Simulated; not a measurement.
# CHSi₂ (doublet): correlated methods under varied settings

Aim: run CHSi₂ (doublet) at one geometry under a spread of methods and options, and see what each costs and gives.

Computed with an electronic-structure code, Gaussian basis. Level: the settings change from run to run.

16 further runs of the same task are left out: 8 that didn't finish, 8 set aside as unsound or not needed. Runs told in other sessions of the task aren't counted.

### 1 The system

The geometry is a PBE0/def2-TZVP stationary point (not a proven minimum).

4 atoms, charge 0, spin multiplicity 2.

Atoms are counted from 1 here; the program's logs count them from 0.

Bond lengths: C1–Si2 1.725 Å, C1–Si3 1.746 Å, Si2–Si3 2.432 Å, Si2–H4 1.504 Å. Angles: Si2–C1–Si3 89.0°, C1–Si2–Si3 45.9°, C1–Si2–H4 124.2°, Si3–Si2–H4 170.0°, C1–Si3–Si2 45.2°.

### 2 CASSCF(1,2)/6-31G

Input file in.yaml:

```yaml
crystal:
  periodic: [false, false, false]
  atoms:
    - {symbol: C, position_ang: [0.000000, -1.019685, -0.022090]}
    - {symbol: Si, position_ang: [0.000000, 0.224506, 1.173019]}
    - {symbol: Si, position_ang: [0.000000, 0.212592, -1.258864]}
    - {symbol: H, position_ang: [0.000000, -0.028750, 2.655246]}
basis:
  gaussian: {orbitals: 6-31G}
magnetization: {spin_polarized: false, initial_magnetization: 1}
correlation: {active_space: {window: {electrons: 1, orbitals: 2}}}
```

On the command line:

```
> dft run in.yaml --threads 1 --pin off --events-out ev --progress --plain --max-ram 2393MiB
```

The program printed:

```text
Functional definition: HF
  name "HF"
  cite "Fock, Z. Phys. 61, 126 (1930) doi:10.1007/BF01340294"
  parent pbe
  exchange = exact_x
  correlation = 0
439 factors; integrals over basis functions are off by at most 1.9e-4 eV
mean field evaluation 1: about -16759.6927 eV, gradient 2.8e1 eV
mean field evaluation 2: about -16759.6980 eV, gradient 2.8e1 eV
mean field evaluation 4: about -16762.5108 eV, gradient 2.9e0 eV
mean field evaluation 8: about -16762.7660 eV, gradient 3.3e-1 eV
mean field evaluation 16: about -16762.7691 eV, gradient 2.5e-6 eV
mean field evaluation 32: about -16762.7691 eV, gradient 4.4e-2 eV
mean field evaluation 64: about -16761.5804 eV, gradient 9.5e0 eV
mean field -16762.76908884 eV, -616.0204018021 hartree, gradient 2.5e-6 eV, S^2 0.750000; 6 other end points of the search recorded, 0 dependent functions left out
reference -16762.76908884 eV, -616.0204018021 hartree; 18, 17 occupied and 19, 20 virtual orbitals, 439 factors
state -16762.76908884 eV, -616.0204018021 hartree
Total energy: -16762.76908884 eV, -616.0204018021 hartree
```

Wall time 1.8 s (1 thread of Arm Neoverse V2, shared host).

From the report: 2 determinants; active occupations 1.00, 0.00. With so small a space the active step adds no correlation: the energy is the mean field's.

### 3 HF (UHF)/6-31G

Edit in.yaml of step 2 so:

```diff
@@ -9,3 +9,4 @@
   gaussian: {orbitals: 6-31G}
-magnetization: {spin_polarized: false, initial_magnetization: 1}
-correlation: {active_space: {window: {electrons: 1, orbitals: 2}}}
+magnetization: {spin_polarized: true, initial_magnetization: 1}
+hamiltonian: {xc: hf}
+output: {forces: true, orbitals: {seedname: orbitals}}
```

Launched as before.

The program printed, cut to the lines that bear on the results:

```text
Functional definition: HF
  name "HF"
  cite "Fock, Z. Phys. 61, 126 (1930) doi:10.1007/BF01340294"
  parent pbe
[...]
439 factors; integrals over basis functions are off by at most 1.9e-4 eV
[...]
mean field -16763.01956694 eV, -616.0296067023 hartree, gradient 1.5e-5 eV, S^2 0.913164; 1 other end points of the search recorded, 0 dependent functions left out
[...]
reference -16763.01956694 eV, -616.0296067023 hartree; 18, 17 occupied and 19, 20 virtual orbitals, 439 factors
Total energy: -16763.01956694 eV, -616.0296067023 hartree
Atom 0 at     0.000000    -1.019685    -0.022090 Å, force    -0.000000    -2.325036     0.088191 eV/Å
Atom 1 at     0.000000     0.224506     1.173019 Å, force     0.000000     1.244521     2.105172 eV/Å
Atom 2 at     0.000000     0.212592    -1.258864 Å, force    -0.000000     1.135350    -2.110691 eV/Å
Atom 3 at     0.000000    -0.028750     2.655246 Å, force    -0.000000    -0.054835    -0.082672 eV/Å
Dipole moment:    -0.000000     0.125951     0.128587 e Å
```

Run time: 0.63 s. Hardware: 1 thread of Arm Neoverse V2, shared host.

From the report: ⟨S²⟩ of the determinant 0.913 (pure doublet: 0.75).

### 4 MP2 on ROHF/cc-pVDZ

Edit in.yaml of step 3 so:

```diff
@@ -8,5 +8,6 @@
 basis:
-  gaussian: {orbitals: 6-31G}
-magnetization: {spin_polarized: true, initial_magnetization: 1}
-hamiltonian: {xc: hf}
-output: {forces: true, orbitals: {seedname: orbitals}}
+  gaussian: {orbitals: cc-pVDZ}
+magnetization: {spin_polarized: false, initial_magnetization: 1}
+correlation: {method: mp2, electrons: valence}
+accuracy: high
+output: {forces: true}
```

Same command.

The program printed, cut to the lines that bear on the results:

```text
Functional definition: HF
  name "HF"
  cite "Fock, Z. Phys. 61, 126 (1930) doi:10.1007/BF01340294"
  parent pbe
[...]
1196 factors; integrals over basis functions are off by at most 3.5e-9 eV
[...]
mean field -16766.06781117 eV, -616.1416276117 hartree, gradient 2.4e-8 eV, S^2 0.750000; 10 other end points of the search recorded, 0 dependent functions left out
[...]
11 core orbitals not correlated: weight in the atoms' cores, before any rotation towards them, 1.000 or more for the frozen orbitals, at most 0.000 for the correlated occupied ones
reference -16766.06781117 eV, -616.1416276117 hartree; 7, 6 occupied and 37, 38 virtual orbitals, 1196 factors
second order -7.78450793 eV of doubles, -0.14057832 eV of singles
[...]
Total energy: -16773.99289742 eV, -616.4328691594 hartree
Atom 0 at     0.000000    -1.019685    -0.022090 Å, force    -0.000000     0.840911    -0.593486 eV/Å
Atom 1 at     0.000000     0.224506     1.173019 Å, force    -0.000000    -0.540130     1.269902 eV/Å
Atom 2 at     0.000000     0.212592    -1.258864 Å, force     0.000000    -0.554852    -0.782175 eV/Å
Atom 3 at     0.000000    -0.028750     2.655246 Å, force     0.000000     0.254071     0.105759 eV/Å
Dipole moment:     0.000000     0.555407     0.112047 e Å
```

Wall time 7 s (1 thread of Arm Neoverse V2, shared host).

### 5 BCCD(T) on ROHF/cc-pVDZ

Edit in.yaml of step 4 so:

```diff
@@ -10,4 +10,3 @@
 magnetization: {spin_polarized: false, initial_magnetization: 1}
-correlation: {method: mp2, electrons: valence}
-accuracy: high
-output: {forces: true}
+correlation: {method: bccd_t, electrons: outside_noble_gas, diis_vectors: 1}
+scf: {lower_state_search: off}
```

Same command.

The program printed, cut to the lines that bear on the results:

```text
Functional definition: HF
  name "HF"
  cite "Fock, Z. Phys. 61, 126 (1930) doi:10.1007/BF01340294"
  parent pbe
[...]
545 factors; integrals over basis functions are off by at most 1.1e-3 eV
[...]
mean field -16766.06772864 eV, -616.1416245785 hartree, gradient 2.9e-6 eV, S^2 0.750000; 0 other end points of the search recorded, 0 dependent functions left out
11 core orbitals not correlated: weight in the atoms' cores, before any rotation towards them, 1.000 or more for the frozen orbitals, at most 0.000 for the correlated occupied ones
reference -16766.06772864 eV, -616.1416245785 hartree; 7, 6 occupied and 37, 38 virtual orbitals, 545 factors
second order -7.78445922 eV of doubles, -0.14057682 eV of singles
cycle   1  -8.28358214 eV  change   -3.5e-1 eV  update   1.2e-1
[...]
cycle  45  -8.74264674 eV  change    3.1e-6 eV  update   9.0e-6
perturbative correction -0.53120600 eV, -0.0195214606 hartree
Total energy: -16775.34158138 eV, -616.4824323809 hartree
Checks for a lower state left out: stability, starts, cluster_reference, orbital_swaps, neighbouring_geometries, increment
```

It took 2.9 s on 1 thread of Arm Neoverse V2, shared host.

From the report: correlation -9.2739 eV; largest double amplitude 0.08.

### 6 BCCD(T) on UHF/cc-pVDZ

Edit in.yaml of step 5 so:

```diff
@@ -9,4 +9,4 @@
   gaussian: {orbitals: cc-pVDZ}
-magnetization: {spin_polarized: false, initial_magnetization: 1}
-correlation: {method: bccd_t, electrons: outside_noble_gas, diis_vectors: 1}
-scf: {lower_state_search: off}
+magnetization: {spin_polarized: true, initial_magnetization: 1}
+correlation: {method: bccd_t, electrons: valence}
+scf: {omitted_lower_state_checks: [cluster_reference]}
```

The command is unchanged.

The program printed, cut to the lines that bear on the results:

```text
Functional definition: HF
  name "HF"
  cite "Fock, Z. Phys. 61, 126 (1930) doi:10.1007/BF01340294"
  parent pbe
[...]
545 factors; integrals over basis functions are off by at most 1.1e-3 eV
[...]
mean field -16766.47034028 eV, -616.1564202837 hartree, gradient 7.6e-6 eV, S^2 0.916922; 6 other end points of the search recorded, 0 dependent functions left out
11 core orbitals not correlated: weight in the atoms' cores, before any rotation towards them, 1.000 or more for the frozen orbitals, at most 0.000 for the correlated occupied ones
reference -16766.47034028 eV, -616.1564202837 hartree; 7, 6 occupied and 37, 38 virtual orbitals, 545 factors
second order -7.40967154 eV of doubles, -0.00000000 eV of singles
cycle   1  -7.87662258 eV  change   -4.7e-1 eV  update   1.1e-1
[...]
cycle  16  -8.34022755 eV  change   -6.2e-7 eV  update   7.7e-6
perturbative correction -0.53117191 eV, -0.0195202076 hartree
Total energy: -16775.34173974 eV, -616.4824382005 hartree
Checks for a lower state left out: cluster_reference
```

Run time: 2.5 s. Hardware: 1 thread of Arm Neoverse V2, shared host.

From the report: ⟨S²⟩ of the determinant 0.917 (pure doublet: 0.75); correlation -8.8714 eV; largest double amplitude 0.08.

### 7 CCSD(T) on ROHF/def2-SVP

Input file in.yaml:

```yaml
crystal:
  periodic: [false, false, false]
  atoms:
    - {symbol: C, position_ang: [0.000000, -1.019685, -0.022090]}
    - {symbol: Si, position_ang: [0.000000, 0.224506, 1.173019]}
    - {symbol: Si, position_ang: [0.000000, 0.212592, -1.258864]}
    - {symbol: H, position_ang: [0.000000, -0.028750, 2.655246]}
basis:
  gaussian: {orbitals: def2-SVP}
magnetization: {spin_polarized: false, initial_magnetization: 1}
correlation: {method: ccsd_t, electrons: valence}
```

Launched as before.

The program printed, cut to the lines that bear on the results:

```text
Functional definition: HF
  name "HF"
  cite "Fock, Z. Phys. 61, 126 (1930) doi:10.1007/BF01340294"
  parent pbe
[...]
528 factors; integrals over basis functions are off by at most 1.2e-3 eV
[...]
mean field -16760.10746292 eV, -615.9225888534 hartree, gradient 1.2e-6 eV, S^2 0.750000; 12 other end points of the search recorded, 0 dependent functions left out
[...]
determinant -16760.10746292 eV, -615.9225888534 hartree, with singles and doubles -16768.79506555 eV, -616.2418523615 hartree
determinant -16757.74265501 eV, -615.8356837655 hartree, with singles and doubles -16765.85331796 eV, -616.1337451316 hartree
determinant -16757.73729484 eV, -615.8354867829 hartree, with singles and doubles -16766.75047698 eV, -616.1667151175 hartree
determinant -16756.84463554 eV, -615.8026821589 hartree, with singles and doubles -16766.12779216 eV, -616.1438318722 hartree
11 core orbitals not correlated: weight in the atoms' cores, before any rotation towards them, 1.000 or more for the frozen orbitals, at most 0.000 for the correlated occupied ones
reference -16760.10746292 eV, -615.9225888534 hartree; 7, 6 occupied and 37, 38 virtual orbitals, 528 factors
second order -7.69853479 eV of doubles, -0.13468971 eV of singles
cycle   1  -8.68773873 eV  change   -1.4e-4 eV  update   5.2e-3
[...]
cycle  10  -8.69537183 eV  change   -8.6e-6 eV  update   9.9e-6
perturbative correction -0.50491155 eV, -0.0185551574 hartree
Total energy: -16769.30774630 eV, -616.2606930316 hartree
```

Wall time 9 s (1 thread of Arm Neoverse V2, shared host).

From the report: correlation -9.2003 eV; T1 0.055; largest double amplitude 0.08.

### 8 CISD/cc-pVDZ

Edit in.yaml of step 7 so:

```diff
@@ -8,4 +8,4 @@
 basis:
-  gaussian: {orbitals: def2-SVP}
+  gaussian: {orbitals: cc-pVDZ, fitting: {mean_field: def2-universal-jkfit}}
 magnetization: {spin_polarized: false, initial_magnetization: 1}
-correlation: {method: ccsd_t, electrons: valence}
+correlation: {active_space: {ras: {orbitals: [6, 1, 37], electrons: 13, max_holes: 2, max_particles: 2}, fixed_orbitals: true}}
```

The command is unchanged.

The program printed:

```text
Functional definition: HF
  name "HF"
  cite "Fock, Z. Phys. 61, 126 (1930) doi:10.1007/BF01340294"
  parent pbe
  exchange = exact_x
  correlation = 0
349 factors; integrals over basis functions are off by at most 3.4e-1 eV
mean field evaluation 1: about -16762.7699 eV, gradient 3.1e1 eV
mean field evaluation 2: about -16761.8910 eV, gradient 3.3e1 eV
mean field evaluation 4: about -16766.0348 eV, gradient 8.8e-1 eV
mean field evaluation 8: about -16766.0442 eV, gradient 1.6e-1 eV
mean field evaluation 16: about -16761.6821 eV, gradient 2.0e1 eV
mean field evaluation 32: about -16766.0666 eV, gradient 2.7e-6 eV
mean field evaluation 64: about -16763.7378 eV, gradient 2.2e-5 eV
mean field -16766.06658044 eV, -616.1415823829 hartree, gradient 7.6e-6 eV, S^2 0.750000; 10 other end points of the search recorded, 0 dependent functions left out
reference -16766.06658044 eV, -616.1415823829 hartree; 18, 17 occupied and 37, 38 virtual orbitals, 349 factors
state -16773.71313720 eV, -616.4225881611 hartree
Total energy: -16773.71313720 eV, -616.4225881611 hartree
```

Run time: 5.5 s. Hardware: 1 thread of Arm Neoverse V2, shared host.

From the report: 67,617 determinants.

### 9 CCSD on ROHF/cc-pVDZ

Input file in.yaml:

```yaml
crystal:
  periodic: [false, false, false]
  atoms:
    - {symbol: C, position_ang: [0.000000, -1.019685, -0.022090]}
    - {symbol: Si, position_ang: [0.000000, 0.224506, 1.173019]}
    - {symbol: Si, position_ang: [0.000000, 0.212592, -1.258864]}
    - {symbol: H, position_ang: [0.000000, -0.028750, 2.655246]}
basis:
  gaussian: {orbitals: cc-pVDZ}
magnetization: {spin_polarized: false, initial_magnetization: 1}
correlation: {method: ccsd, electrons: outside_noble_gas}
accuracy: high
scf: {omitted_lower_state_checks: [cluster_reference]}
```

The command is unchanged.

The program printed, cut to the lines that bear on the results:

```text
Functional definition: HF
  name "HF"
  cite "Fock, Z. Phys. 61, 126 (1930) doi:10.1007/BF01340294"
  parent pbe
[...]
1196 factors; integrals over basis functions are off by at most 3.5e-9 eV
[...]
mean field -16766.06781117 eV, -616.1416276117 hartree, gradient 2.4e-8 eV, S^2 0.750000; 10 other end points of the search recorded, 0 dependent functions left out
11 core orbitals not correlated: weight in the atoms' cores, before any rotation towards them, 1.000 or more for the frozen orbitals, at most 0.000 for the correlated occupied ones
reference -16766.06781117 eV, -616.1416276117 hartree; 7, 6 occupied and 37, 38 virtual orbitals, 1196 factors
second order -7.78450793 eV of doubles, -0.14057832 eV of singles
cycle   1  -8.20661257 eV  change   -2.8e-1 eV  update   1.2e-1
[...]
cycle  29  -8.76007617 eV  change    1.3e-9 eV  update   1.3e-9
Total energy: -16774.82788735 eV, -616.4635544732 hartree
Checks for a lower state left out: cluster_reference
```

It took 6 s on 1 thread of Arm Neoverse V2, shared host.

From the report: correlation -8.7601 eV; T1 0.051; largest double amplitude 0.08.

### 10 CISD/def2-mTZVP

Edit in.yaml of step 9 so:

```diff
@@ -8,6 +8,5 @@
 basis:
-  gaussian: {orbitals: cc-pVDZ}
+  gaussian: {orbitals: def2-mTZVP}
 magnetization: {spin_polarized: false, initial_magnetization: 1}
-correlation: {method: ccsd, electrons: outside_noble_gas}
-accuracy: high
-scf: {omitted_lower_state_checks: [cluster_reference]}
+correlation: {active_space: {ras: {orbitals: [6, 1, 48], electrons: 13, max_holes: 2, max_particles: 2}, fixed_orbitals: true}}
+scf: {lower_state_search: off}
```

Launched as before.

The program printed, cut to the lines that bear on the results:

```text
Functional definition: HF
  name "HF"
  cite "Fock, Z. Phys. 61, 126 (1930) doi:10.1007/BF01340294"
  parent pbe
[...]
572 factors; integrals over basis functions are off by at most 1.4e-3 eV
[...]
mean field -16766.22038410 eV, -616.1472345633 hartree, gradient 2.8e-6 eV, S^2 0.750000; 0 other end points of the search recorded, 0 dependent functions left out
reference -16766.22038410 eV, -616.1472345633 hartree; 18, 17 occupied and 48, 49 virtual orbitals, 572 factors
state -16773.61728505 eV, -616.4190656596 hartree
Total energy: -16773.61728505 eV, -616.4190656596 hartree
Checks for a lower state left out: stability, starts, cluster_reference, orbital_swaps, neighbouring_geometries, increment
```

It took 7.5 s on 1 thread of Arm Neoverse V2, shared host.

From the report: 115,938 determinants.

### 11 The runs in one table

Where basis and cores are those of an earlier UCCSDT(Q)/cc-pVDZ run (-16775.4248 eV), and the records show the same count of frozen orbitals and kind of state, the miss against it is given; a blank cell means that this couldn't be shown.

| level | correlated | functions | energy (eV) | from UCCSDT(Q) (meV) | time |
| --- | --- | --- | --- | --- | --- |
| CASSCF(1,2)/6-31G |  | 37 | -16762.7691 |  | 1.8 s |
| HF (UHF)/6-31G |  | 37 | -16763.0196 |  | 0.63 s |
| MP2 on ROHF/cc-pVDZ | valence | 55 | -16773.9929 | 1431.9 | 7 s |
| BCCD(T) on ROHF/cc-pVDZ | outside noble gas | 55 | -16775.3416 | 83.3 | 2.9 s |
| BCCD(T) on UHF/cc-pVDZ | valence | 55 | -16775.3417 | 83.1 | 2.5 s |
| CCSD(T) on ROHF/def2-SVP | valence | 55 | -16769.3077 |  | 9 s |
| CISD/cc-pVDZ | outside noble gas | 55 | -16773.7131 | 1711.7 | 5.5 s |
| CCSD on ROHF/cc-pVDZ | outside noble gas | 55 | -16774.8279 | 597.0 | 6 s |
| CISD/def2-mTZVP | outside noble gas | 66 | -16773.6173 |  | 7.5 s |

### 12 Results

| quantity | value |
| --- | --- |
| runs | 9 |
| quickest | HF (UHF)/6-31G, 0.63 s |
| slowest | CCSD(T) on ROHF/def2-SVP, 9 s |

Total energies in different bases, with other cores or another treatment of relativity can't be set against each other. CCSD(T) on ROHF/def2-SVP took 14 times as long as HF (UHF)/6-31G; the jobs differ in more than the method. Among the correlated runs with a miss given, it spans +83 to +1712 meV.
